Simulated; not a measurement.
**Al₂H (quartet): correlated methods under varied settings at scale of all distances = 1.000**

What do other methods and options give for Al₂H (quartet) at this geometry, and how long do they take?

Program: an electronic-structure code, Gaussian basis. Level of theory: the settings change from run to run. These are calculated values, not measurements.

8 further runs of the same task are left out: 7 that didn't finish, 1 set aside as unsound or not needed.

### Step 1. The system

The geometry derives from a PBE0/def2-TZVP stationary point (not a proven minimum). All distances are scaled together.

3 atoms, charge 0, spin multiplicity 4.

Atoms are counted from 1 here; the program's logs count them from 0.

Bond lengths: Al1–Al2 2.360 Å, Al1–H3 1.583 Å. Angles: Al2–Al1–H3 180.0°.

### Step 2. CCSD(T) on UHF/6-31G

The input, in.yaml:

```yaml
crystal:
  periodic: [false, false, false]
  atoms:
    - {symbol: Al, position_ang: [0.000000, 0.000000, 0.259056]}
    - {symbol: Al, position_ang: [0.000000, 0.000000, -2.101360]}
    - {symbol: H, position_ang: [0.000000, 0.000000, 1.842303]}
basis:
  gaussian: {orbitals: 6-31G}
magnetization: {spin_polarized: true, initial_magnetization: 3}
correlation: {method: ccsd_t, electrons: outside_noble_gas, diis_vectors: 1}
```

On the command line:

```sh
$ dft run in.yaml --threads 1 --pin off --events-out ev --progress --plain --max-ram 2393MiB
```

What it wrote (excerpt; [...] marks lines left out):

```text
Functional definition: HF
  name "HF"
  cite "Fock, Z. Phys. 61, 126 (1930) doi:10.1007/BF01340294"
  parent pbe
[...]
308 factors; integrals over basis functions are off by at most 1.4e-4 eV
[...]
mean field -13178.14943026 eV, -484.2880590916 hartree, gradient 2.9e-6 eV, S^2 3.761427; 5 other end points of the search recorded, 0 dependent functions left out
determinant -13178.14943026 eV, -484.2880590916 hartree, with singles and doubles -13179.99727011 eV, -484.3559659535 hartree
determinant -13176.21616941 eV, -484.2170130658 hartree, with singles and doubles -13177.64629619 eV, -484.2695692555 hartree
determinant -13175.24739299 eV, -484.1814111888 hartree, with singles and doubles -13177.42439199 eV, -484.2614144267 hartree
determinant -13174.69816170 eV, -484.1612273115 hartree, with singles and doubles -13176.52109102 eV, -484.2282187283 hartree
10 core orbitals not correlated: weight in the atoms' cores, before any rotation towards them, 1.000 or more for the frozen orbitals, at most 0.000 for the correlated occupied ones
reference -13178.14943026 eV, -484.2880590916 hartree; 5, 2 occupied and 13, 16 virtual orbitals, 308 factors
second order -1.27740192 eV of doubles, -0.00000000 eV of singles
cycle   1  -1.84770728 eV  change    1.3e-4 eV  update   7.3e-4
[...]
cycle  10  -1.84764880 eV  change   -3.4e-6 eV  update   3.0e-6
perturbative correction -0.04873320 eV, -0.0017909122 hartree
Total energy: -13180.04581227 eV, -484.3577498448 hartree
```

Wall time 0.45 s (1 thread of Intel Xeon 6975P-C, shared host).

From the report: ⟨S²⟩ of the determinant 3.761 (pure quartet: 3.75); correlation -1.8964 eV; T1 0.030; largest double amplitude 0.10.

### Step 3. HF/6-31G

in.yaml: that of step 2 with these lines changed.

```diff
@@ -7,4 +7,6 @@
 basis:
-  gaussian: {orbitals: 6-31G}
+  gaussian: {orbitals: 6-31G, fitting: {mean_field: def2-universal-jkfit}}
 magnetization: {spin_polarized: true, initial_magnetization: 3}
-correlation: {method: ccsd_t, electrons: outside_noble_gas, diis_vectors: 1}
+hamiltonian: {xc: hf}
+scf: {lower_state_search: off}
+output: {orbitals: {seedname: orbitals}}
```

Launched as before.

What it wrote:

```text
Functional definition: HF
  name "HF"
  cite "Fock, Z. Phys. 61, 126 (1930) doi:10.1007/BF01340294"
  parent pbe
  exchange = exact_x
  correlation = 0
these checks for a lower state are left out or cut short: stability, starts, cluster_reference, orbital_swaps, neighbouring_geometries, increment
274 factors; integrals over basis functions are off by at most 9.1e-2 eV
mean field evaluation 1: about -13177.1732 eV, gradient 5.3e0 eV
mean field evaluation 2: about -13177.8003 eV, gradient 2.6e0 eV
mean field evaluation 4: about -13178.0940 eV, gradient 8.6e-1 eV
mean field evaluation 8: about -13178.1494 eV, gradient 1.6e-5 eV
mean field -13178.14935920 eV, -484.2880564802 hartree, gradient 1.8e-6 eV, S^2 3.761425; 0 other end points of the search recorded, 0 dependent functions left out
reference -13178.14935920 eV, -484.2880564802 hartree; 15, 12 occupied and 13, 16 virtual orbitals, 274 factors
Total energy: -13178.14935920 eV, -484.2880564802 hartree
Checks for a lower state left out: stability, starts, cluster_reference, orbital_swaps, neighbouring_geometries, increment
```

Wall time 0.09 s (1 thread of Intel Xeon 6975P-C, shared host).

From the report: ⟨S²⟩ of the determinant 3.761 (pure quartet: 3.75).

### Step 4. BCCD(T) on ROHF/6-31G

The input, in.yaml:

```yaml
crystal:
  periodic: [false, false, false]
  atoms:
    - {symbol: Al, position_ang: [0.000000, 0.000000, 0.259056]}
    - {symbol: Al, position_ang: [0.000000, 0.000000, -2.101360]}
    - {symbol: H, position_ang: [0.000000, 0.000000, 1.842303]}
basis:
  gaussian: {orbitals: 6-31G, fitting: {mean_field: def2-universal-jkfit}}
magnetization: {spin_polarized: false, initial_magnetization: 3}
correlation: {method: bccd_t, electrons: outside_noble_gas}
accuracy: high
scf: {lower_state_search: light}
```

Same command.

What it wrote (excerpt; [...] marks lines left out):

```text
Functional definition: HF
  name "HF"
  cite "Fock, Z. Phys. 61, 126 (1930) doi:10.1007/BF01340294"
  parent pbe
[...]
274 factors; integrals over basis functions are off by at most 9.1e-2 eV
[...]
mean field -13178.09905918 eV, -484.2862079884 hartree, gradient 2.9e-8 eV, S^2 3.750000; 5 other end points of the search recorded, 0 dependent functions left out
[...]
determinant -13178.09905918 eV, -484.2862079884 hartree, with singles and doubles -13179.99550493 eV, -484.3559010842 hartree
determinant -13176.14146087 eV, -484.2142675773 hartree, with singles and doubles -13177.64533284 eV, -484.2695338532 hartree
determinant -13175.19748388 eV, -484.1795770630 hartree, with singles and doubles -13177.41853332 eV, -484.2611991244 hartree
determinant -13174.62892221 eV, -484.1586828072 hartree, with singles and doubles -13176.51715935 eV, -484.2280742421 hartree
10 core orbitals not correlated: weight in the atoms' cores, before any rotation towards them, 1.000 or more for the frozen orbitals, at most 0.000 for the correlated occupied ones
reference -13178.09905918 eV, -484.2862079884 hartree; 5, 2 occupied and 13, 16 virtual orbitals, 274 factors
second order -1.29336771 eV of doubles, -0.02384515 eV of singles
cycle   1  -1.90130816 eV  change   -4.9e-3 eV  update   9.7e-3
[...]
cycle  21  -1.89571836 eV  change   1.7e-10 eV  update  3.8e-10
perturbative correction -0.05055020 eV, -0.0018576855 hartree
Total energy: -13180.04532774 eV, -484.3577320387 hartree
```

Wall time 0.6 s (1 thread of Intel Xeon 6975P-C, shared host).

From the report: correlation -1.9463 eV; largest double amplitude 0.10.

### Step 5. MP2 on UHF/def2-SVP

The input, in.yaml:

```yaml
crystal:
  periodic: [false, false, false]
  atoms:
    - {symbol: Al, position_ang: [0.000000, 0.000000, 0.259056]}
    - {symbol: Al, position_ang: [0.000000, 0.000000, -2.101360]}
    - {symbol: H, position_ang: [0.000000, 0.000000, 1.842303]}
basis:
  gaussian: {orbitals: def2-SVP, fitting: {mean_field: def2-universal-jkfit}}
magnetization: {spin_polarized: true, initial_magnetization: 3}
correlation: {method: mp2, electrons: outside_noble_gas}
accuracy: high
```

Same command.

What it wrote:

```text
Functional definition: HF
  name "HF"
  cite "Fock, Z. Phys. 61, 126 (1930) doi:10.1007/BF01340294"
  parent pbe
  exchange = exact_x
  correlation = 0
274 factors; integrals over basis functions are off by at most 3.9e-1 eV
mean field evaluation 1: about -13174.1588 eV, gradient 5.9e0 eV
mean field evaluation 2: about -13174.8413 eV, gradient 2.7e0 eV
mean field evaluation 4: about -13175.0873 eV, gradient 7.7e-1 eV
mean field evaluation 8: about -13175.1378 eV, gradient 2.4e-5 eV
mean field evaluation 16: about -13175.1207 eV, gradient 4.2e-1 eV
mean field -13175.13775859 eV, -484.1773821992 hartree, gradient 1.1e-8 eV, S^2 3.766684; 2 other end points of the search recorded, 0 dependent functions left out
10 core orbitals not correlated: weight in the atoms' cores, before any rotation towards them, 1.000 or more for the frozen orbitals, at most 0.000 for the correlated occupied ones
reference -13175.13775859 eV, -484.1773821992 hartree; 5, 2 occupied and 26, 29 virtual orbitals, 274 factors
second order -2.21687868 eV of doubles, -0.00000000 eV of singles
Total energy: -13177.35463727 eV, -484.2588509880 hartree
```

Run time: 0.21 s. Hardware: 1 thread of Intel Xeon 6975P-C, shared host.

From the report: ⟨S²⟩ of the determinant 3.767 (pure quartet: 3.75).

### Step 6. CCSD/def2-SVPD

The input, in.yaml:

```yaml
crystal:
  periodic: [false, false, false]
  atoms:
    - {symbol: Al, position_ang: [0.000000, 0.000000, 0.259056]}
    - {symbol: Al, position_ang: [0.000000, 0.000000, -2.101360]}
    - {symbol: H, position_ang: [0.000000, 0.000000, 1.842303]}
basis:
  gaussian: {orbitals: def2-SVPD}
magnetization: {spin_polarized: true, initial_magnetization: 3}
hamiltonian: {xc: {name: r2SCAN}}
correlation: {method: ccsd, electrons: outside_noble_gas}
output: {forces: true}
```

Launched as before.

What it wrote (excerpt; [...] marks lines left out):

```text
Functional definition: r2SCAN
  name "r2SCAN"
  cite "Furness, Kaplan, Ning, Perdew & Sun, J. Phys. Chem. Lett. 11, 8208 (2020) doi:10.1021/acs.jpclett.0c02405"
  cite "Furness, Kaplan, Ning, Perdew & Sun, J. Phys. Chem. Lett. 11, 9248 (2020) doi:10.1021/acs.jpclett.0c03077"
  parent r2scan
[...]
503 factors; integrals over basis functions are off by at most 9.7e-4 eV
[...]
mean field -13201.49919349 eV, -485.1461470631 hartree, gradient 5.4e-6 eV, S^2 3.757121; 0 other end points of the search recorded, 0 dependent functions left out
10 core orbitals not correlated: weight in the atoms' cores, before any rotation towards them, 1.000 or more for the frozen orbitals, at most 0.000 for the correlated occupied ones
reference -13174.96127433 eV, -484.1708965220 hartree; 5, 2 occupied and 41, 44 virtual orbitals, 503 factors
second order -2.58540474 eV of doubles, -0.11861732 eV of singles
cycle   1  -3.09899051 eV  change   -4.0e-1 eV  update   6.3e-2
[...]
cycle  13  -3.26651610 eV  change   -1.1e-6 eV  update   1.3e-6
[...]
Total energy: -13178.22779043 eV, -484.2909387747 hartree
Atom 0 at     0.000000     0.000000     0.259056 Å, force     0.000000     0.000000     0.122676 eV/Å
Atom 1 at     0.000000     0.000000    -2.101360 Å, force     0.000000     0.000000    -0.079379 eV/Å
Atom 2 at     0.000000     0.000000     1.842303 Å, force    -0.000000     0.000000    -0.043297 eV/Å
Dipole moment:     0.000000    -0.000000    -0.061246 e Å
```

It took 4.3 s on 1 thread of Intel Xeon 6975P-C, shared host.

From the report: ⟨S²⟩ of the determinant 3.757 (pure quartet: 3.75); correlation -3.2665 eV; T1 0.018; largest double amplitude 0.07. The orbitals are Kohn-Sham ones, so correlation energy and T1 don't compare with those on Hartree-Fock orbitals.

### Step 7. CCSDT(Q) on ROHF/6-31G

The input, in.yaml:

```yaml
crystal:
  periodic: [false, false, false]
  atoms:
    - {symbol: Al, position_ang: [0.000000, 0.000000, 0.259056]}
    - {symbol: Al, position_ang: [0.000000, 0.000000, -2.101360]}
    - {symbol: H, position_ang: [0.000000, 0.000000, 1.842303]}
basis:
  gaussian: {orbitals: 6-31G}
magnetization: {spin_polarized: false, initial_magnetization: 3}
correlation: {method: ccsdt_q, electrons: valence, diis_vectors: 1}
scf: {lower_state_search: light}
output: {forces: true}
```

Same command.

What it wrote:

```text
Functional definition: HF
  name "HF"
  cite "Fock, Z. Phys. 61, 126 (1930) doi:10.1007/BF01340294"
  parent pbe
  exchange = exact_x
  correlation = 0
538 factors; integrals over basis functions are off by at most 1.0e-7 eV
mean field evaluation 1: about -13177.1537 eV, gradient 5.6e0 eV
mean field evaluation 2: about -13177.1652 eV, gradient 5.7e0 eV
mean field evaluation 4: about -13177.9802 eV, gradient 1.3e0 eV
mean field evaluation 8: about -13178.0958 eV, gradient 2.8e-1 eV
mean field evaluation 16: about -13177.7850 eV, gradient 2.4e0 eV
mean field evaluation 32: about -13176.1337 eV, gradient 1.1e0 eV
mean field evaluation 64: about -13173.0520 eV, gradient 4.3e-1 eV
mean field evaluation 96: about -13176.1418 eV, gradient 4.2e-4 eV
mean field evaluation 128: about -13175.1797 eV, gradient 1.8e0 eV
mean field -13178.09924060 eV, -484.2862146557 hartree, gradient 3.2e-6 eV, S^2 3.750000; 5 other end points of the search recorded, 0 dependent functions left out
determinant -13178.09924060 eV, -484.2862146557 hartree, with singles and doubles -13179.99541782 eV, -484.3558978830 hartree
determinant -13176.14177516 eV, -484.2142791274 hartree, with singles and doubles -13177.64539494 eV, -484.2695361352 hartree
determinant -13175.19730425 eV, -484.1795704617 hartree, with singles and doubles -13177.41825015 eV, -484.2611887183 hartree
determinant -13174.62903407 eV, -484.1586869176 hartree, with singles and doubles -13176.51694035 eV, -484.2280661939 hartree
10 core orbitals not correlated: weight in the atoms' cores, before any rotation towards them, 1.000 or more for the frozen orbitals, at most 0.000 for the correlated occupied ones
reference -13178.09924060 eV, -484.2862146557 hartree; 5, 2 occupied and 13, 16 virtual orbitals, 538 factors
second order -1.29424812 eV of doubles, -0.02384638 eV of singles
cycle   1  -1.65965962 eV  change   -3.4e-1 eV  update   7.4e-2
cycle   2  -1.90957390 eV  change   -2.5e-1 eV  update   4.2e-2
cycle   3  -1.95467063 eV  change   -4.5e-2 eV  update   1.9e-2
cycle   4  -1.97527430 eV  change   -2.1e-2 eV  update   1.1e-2
cycle   5  -1.97328958 eV  change    2.0e-3 eV  update   5.0e-3
cycle   6  -1.97072790 eV  change    2.6e-3 eV  update   2.5e-3
cycle   7  -1.96871398 eV  change    2.0e-3 eV  update   1.4e-3
cycle   8  -1.96811076 eV  change    6.0e-4 eV  update   7.9e-4
cycle   9  -1.96779038 eV  change    3.2e-4 eV  update   5.2e-4
cycle  10  -1.96769134 eV  change    9.9e-5 eV  update   3.5e-4
cycle  11  -1.96765847 eV  change    3.3e-5 eV  update   2.5e-4
cycle  12  -1.96770500 eV  change   -4.7e-5 eV  update   1.7e-4
cycle  13  -1.96774193 eV  change   -3.7e-5 eV  update   1.2e-4
cycle  14  -1.96778341 eV  change   -4.1e-5 eV  update   8.8e-5
cycle  15  -1.96781764 eV  change   -3.4e-5 eV  update   6.6e-5
cycle  16  -1.96784784 eV  change   -3.0e-5 eV  update   4.7e-5
cycle  17  -1.96786588 eV  change   -1.8e-5 eV  update   3.4e-5
cycle  18  -1.96787933 eV  change   -1.3e-5 eV  update   2.5e-5
cycle  19  -1.96789004 eV  change   -1.1e-5 eV  update   1.8e-5
cycle  20  -1.96789941 eV  change   -9.4e-6 eV  update   1.4e-5
cycle  21  -1.96790556 eV  change   -6.1e-6 eV  update   9.8e-6
cycle  22  -1.96790964 eV  change   -4.1e-6 eV  update   7.0e-6
cycle  23  -1.96791256 eV  change   -2.9e-6 eV  update   5.2e-6
cycle  24  -1.96791516 eV  change   -2.6e-6 eV  update   3.8e-6
cycle  25  -1.96791710 eV  change   -1.9e-6 eV  update   2.8e-6
cycle  26  -1.96791833 eV  change   -1.2e-6 eV  update   2.0e-6
cycle  27  -1.96791919 eV  change   -8.6e-7 eV  update   1.5e-6
cycle  28  -1.96791988 eV  change   -6.9e-7 eV  update   1.1e-6
cycle  29  -1.96792046 eV  change   -5.7e-7 eV  update   8.1e-7
cycle  30  -1.96792088 eV  change   -4.2e-7 eV  update   5.8e-7
cycle  31  -1.96792109 eV  change   -2.2e-7 eV  update   4.1e-7
cycle  32  -1.96792128 eV  change   -1.9e-7 eV  update   3.0e-7
perturbative correction -0.00538332 eV, -0.0001978332 hartree
the calculation of the forces begins
mean field evaluation 160: about -13178.0692 eV, gradient 1.8e-1 eV
Total energy: -13180.07254520 eV, -484.3587322620 hartree
Atom 0 at     0.000000     0.000000     0.259056 Å, force    -0.000000     0.000000     0.381226 eV/Å
Atom 1 at     0.000000     0.000000    -2.101360 Å, force     0.000000    -0.000000    -0.894114 eV/Å
Atom 2 at     0.000000     0.000000     1.842303 Å, force    -0.000000    -0.000000     0.512888 eV/Å
Dipole moment:    -0.000000     0.000000    -0.082616 e Å
```

Wall time 6 s (1 thread of Intel Xeon 6975P-C, shared host).

From the report: correlation -1.9733 eV; T1 0.042; largest double amplitude 0.10.

### Step 8. All runs side by side

Where basis and cores are those of an earlier FCI/6-31G run (-13180.0752 eV), and the state is the same kind, the miss against it is given.

| level | correlated | functions | energy (eV) | from FCI (meV) | time |
| --- | --- | --- | --- | --- | --- |
| CCSD(T) on UHF/6-31G | outside noble gas | 28 | -13180.0458 | 29.4 | 0.45 s |
| HF/6-31G |  | 28 | -13178.1494 | 1925.9 | 0.09 s |
| BCCD(T) on ROHF/6-31G | outside noble gas | 28 | -13180.0453 | 29.9 | 0.6 s |
| MP2 on UHF/def2-SVP | outside noble gas | 41 | -13177.3546 |  | 0.21 s |
| CCSD/def2-SVPD (on r2SCAN orbitals) | outside noble gas | 56 | -13178.2278 |  | 4.3 s |
| CCSDT(Q) on ROHF/6-31G | valence | 28 | -13180.0725 | 2.7 | 6 s |

### Step 9. What came out

```
quantity                        value
    runs                            6
quickest             HF/6-31G, 0.09 s
 slowest  CCSDT(Q) on ROHF/6-31G, 6 s
```

Total energies in different bases, with other cores or another treatment of relativity can't be set against each other. CCSDT(Q) on ROHF/6-31G took 67 times as long as HF/6-31G; the jobs differ in more than the method. Among the correlated runs with a miss given, it spans +3 to +30 meV. Hartree-Fock, CASSCF and CASCI lack dynamic correlation by design.
